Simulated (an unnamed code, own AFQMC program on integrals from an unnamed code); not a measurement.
# C₂N (doublet): AFQMC on the coupled-cluster ladder, cc-pVDZ, part 2 of 2

unnamed code, Gaussian basis, and an in-house AFQMC program on its integrals; all values are calculated; cc-pVDZ, frozen cores. The steps go on from the part before.

**13. CCSD(T) on ROHF**

Input file in.yaml:

```yaml
crystal:
  periodic: [false, false, false]
  atoms:
    - {symbol: C, position_ang: [0.000000, 0.000000, 1.269867]}
    - {symbol: C, position_ang: [0.000000, 0.000000, -0.039833]}
    - {symbol: N, position_ang: [0.000000, 0.000000, -1.230033]}
basis:
  gaussian: {orbitals: cc-pVDZ}
magnetization: {spin_polarized: false, initial_magnetization: 1}
correlation: {method: ccsd_t, electrons: outside_noble_gas, hamiltonian_folder: ham}
```

The run is started by

```sh
> dft run in.yaml --threads 1 --pin off --events-out ev --progress --plain --max-ram 1843MiB
```

The program printed (excerpt; [...] marks lines left out):

```text
Functional definition: HF
  name "HF"
  cite "Fock, Z. Phys. 61, 126 (1930) doi:10.1007/BF01340294"
  parent pbe
[...]
404 factors; integrals over basis functions are off by at most 1.2e-3 eV
[...]
mean field -3537.63444139 eV, -130.0056678264 hartree, gradient 2.1e-6 eV, S^2 0.750000; 7 other end points of the search recorded, 0 dependent functions left out
[...]
determinant -3537.63444139 eV, -130.0056678264 hartree, with singles and doubles -3548.10635709 eV, -130.3905036301 hartree
determinant -3534.94258564 eV, -129.9067439521 hartree, with singles and doubles -3545.13223516 eV, -130.2812066652 hartree
determinant -3529.28925636 eV, -129.6989879329 hartree, with singles and doubles -3540.03284832 eV, -130.0938076552 hartree
unrestricted determinant -3538.21349455 eV, -130.0269476374 hartree, S^2 1.3530
3 core orbitals not correlated: weight in the atoms' cores, before any rotation towards them, 1.000 or more for the frozen orbitals, at most 0.000 for the correlated occupied ones
reference -3537.63444139 eV, -130.0056678264 hartree; 7, 6 occupied and 32, 33 virtual orbitals, 404 factors
second order -9.77411952 eV of doubles, -0.10890400 eV of singles
cycle   1  -10.47131239 eV  change    6.0e-4 eV  update   3.2e-3
[...]
cycle   9  -10.47410919 eV  change   -4.0e-7 eV  update   5.7e-6
perturbative correction -0.52455971 eV, -0.0192772136 hartree
Total energy: -3548.63311028 eV, -130.4098614531 hartree
```

Wall time 3.7 s (1 thread of Arm Neoverse V1, shared host); peak memory 0.35 GiB.

From the report: correlation -10.9987 eV; T1 0.038; largest double amplitude 0.10.

This run also writes the integrals to the folder ham.

**14. CCSDT(Q) on ROHF**

in.yaml, as its differences from that of step 13:

```diff
@@ -9,2 +9,2 @@
 magnetization: {spin_polarized: false, initial_magnetization: 1}
-correlation: {method: ccsd_t, electrons: outside_noble_gas, hamiltonian_folder: ham}
+correlation: {method: ccsdt_q, electrons: outside_noble_gas}
```

The command is unchanged.

The program printed (excerpt; [...] marks lines left out):

```text
Functional definition: HF
  name "HF"
  cite "Fock, Z. Phys. 61, 126 (1930) doi:10.1007/BF01340294"
  parent pbe
[...]
742 factors; integrals over basis functions are off by at most 1.7e-7 eV
[...]
mean field -3537.63447259 eV, -130.0056689730 hartree, gradient 2.1e-6 eV, S^2 0.750000; 7 other end points of the search recorded, 0 dependent functions left out
[...]
determinant -3537.63447259 eV, -130.0056689730 hartree, with singles and doubles -3548.10639079 eV, -130.3905048685 hartree
determinant -3534.94261705 eV, -129.9067451063 hartree, with singles and doubles -3545.13226959 eV, -130.2812079305 hartree
determinant -3529.28928805 eV, -129.6989890976 hartree, with singles and doubles -3540.03288358 eV, -130.0938089511 hartree
unrestricted determinant -3538.21352464 eV, -130.0269487431 hartree, S^2 1.3530
3 core orbitals not correlated: weight in the atoms' cores, before any rotation towards them, 1.000 or more for the frozen orbitals, at most 0.000 for the correlated occupied ones
reference -3537.63447259 eV, -130.0056689730 hartree; 7, 6 occupied and 32, 33 virtual orbitals, 742 factors
second order -9.77413180 eV of doubles, -0.10890408 eV of singles
cycle   1  -9.80079217 eV  change    8.7e-2 eV  update   1.4e-1
[...]
cycle  23  -11.02570107 eV  change   -1.2e-6 eV  update   5.4e-7
perturbative correction -0.06502060 eV, -0.0023894632 hartree
Total energy: -3548.72519427 eV, -130.4132454771 hartree
```

It took 45 s on 1 thread of Arm Neoverse V1, shared host; peak memory 0.57 GiB.

From the report: correlation -11.0907 eV; T1 0.040; largest double amplitude 0.12.

**15. Phaseless AFQMC, CISD trial on ROHF**

It reads the integrals that the CCSD(T) run on this determinant wrote.

The run is started by

```sh
> afqmc ham --method phaseless --trial cisd --walkers 60 --populations 1 --least-time 40 --time-step 0.005 --steps-per-block 50 --equilibration-blocks 28 --max-blocks 300 --target-error 0.00043 --factor-cut 1e-05 --start spin_pure --seed 5193 --release-times 0.24,0.51,0.99,1.62,2.4 --release-step 0.03 --release-every 4 --taylor-order 6
```

The program printed:

```text
orbitals 39  electrons 7 6  factors 301 of 404
reference energy -130.00566783 Eh
CCSD correlation -0.38491641 Eh in 15 cycles, weight of the determinant in the CISD state 0.8187
energy of the start -130.390584 Eh
 block  time / (1/Eh)  mean weight  energy / Eh
     1     0.250  1.0001  -130.384006
     2     0.500  1.0029  -130.397240
     3     0.750  0.9994  -130.398703
     4     1.000  0.9972  -130.402653
     5     1.250  1.0001  -130.408136
     6     1.500  1.0006  -130.404503
     7     1.750  0.9993  -130.410954
     8     2.000  0.9984  -130.404229
     9     2.250  0.9989  -130.419038
    10     2.500  1.0001  -130.428568
    17     4.250  0.9975  -130.401769
    25     6.250  1.0006  -130.403089
    33     8.250  0.9995  -130.414594
    41    10.250  0.9963  -130.399587
    49    12.250  1.0011  -130.409067
    57    14.250  1.0019  -130.412119
    65    16.250  1.0008  -130.407464
    73    18.250  1.0013  -130.406760
    81    20.250  1.0008  -130.428185
    89    22.250  0.9954  -130.405466
    97    24.250  0.9989  -130.406697
   105    26.250  1.0018  -130.396299
   113    28.250  0.9972  -130.406006
   121    30.250  1.0009  -130.407826
   129    32.250  1.0014  -130.395637
   137    34.250  0.9997  -130.397396
   145    36.250  0.9995  -130.404684
   153    38.250  1.0013  -130.412308
   161    40.250  1.0021  -130.401070
   169    42.250  0.9968  -130.454371
   177    44.250  0.9990  -130.411330
   185    46.250  0.9993  -130.424918
   193    48.250  1.0000  -130.408325
   201    50.250  0.9991  -130.402109
   209    52.250  1.0037  -130.412505
   217    54.250  1.0004  -130.409399
   225    56.250  1.0007  -130.428562
   233    58.250  1.0018  -130.415561
   241    60.250  0.9996  -130.416538
   249    62.250  1.0006  -130.411763
   257    64.250  0.9994  -130.403516
   265    66.250  1.0005  -130.400357
   273    68.250  0.9952  -130.433865
   281    70.250  1.0032  -130.429676
   289    72.250  1.0002  -130.417124
   297    74.250  0.9985  -130.409184
   305    76.250  1.0025  -130.407074
   313    78.250  0.9965  -130.406418
   321    80.250  1.0007  -130.426671
blocks merged  error / Eh  count
     1  0.000714  300
     2  0.000828  150
     4  0.001023  75
     8  0.001139  37
    16  0.001078  18
    32  0.001186  9
released: time / (1/Eh)  energy / Eh  error  mean overlap
  0.24  -130.410006  0.001133  1.0047
  0.51  -130.409562  0.001031  1.0232
  0.99  -130.410868  0.001088  1.0269
  1.62  -130.414618  0.001612  1.0122
  2.40  -130.415183  0.002336  0.9570
energy -130.410688 +/- 0.001139 Eh
```

Energy -3548.6556 ± 0.0310 eV. Caveats: constraint bias not in the error; error above the target.

**16. All levels side by side**

On the ROHF determinant, counted from CCSDT(Q) (a yardstick, not exact):

| level | energy (eV) | from CCSDT(Q) (kcal/mol) | statistical error (kcal/mol) |
| --- | --- | --- | --- |
| HF | -3537.6344 | +255.76 |  |
| MP2 | -3547.5175 | +27.85 |  |
| CCSD | -3548.1086 | +14.22 |  |
| CCSD(T) | -3548.6331 | +2.12 |  |
| CCSDT(Q) | -3548.7252 | 0.00 |  |
| Phaseless AFQMC, CISD trial, step 0.005, 60 walkers | -3548.6556 | +1.60 | 0.71 |

The functionals' totals stand on their own zeros and serve differences with other points: PBE -3553.756 eV; r2SCAN -3556.021 eV; PBE0 -3553.698 eV; B3LYP -3558.114 eV; wB97M-V -3557.040 eV; B2PLYP -3554.677 eV.

**17. What came out**

The summary covers parts 1 to 2.

| quantity | value |
| --- | --- |
| CCSD(T) on ROHF from CCSDT(Q) | +2.12 kcal/mol |
| Phaseless AFQMC, CISD trial on ROHF from CCSDT(Q) | +1.60 ± 0.71 kcal/mol |

On ROHF the phaseless walk with the CISD trial lies +1.60 kcal/mol from CCSDT(Q), within three error bars. Error bars are statistical and leave out the constraint, the time step and what remains of the start.
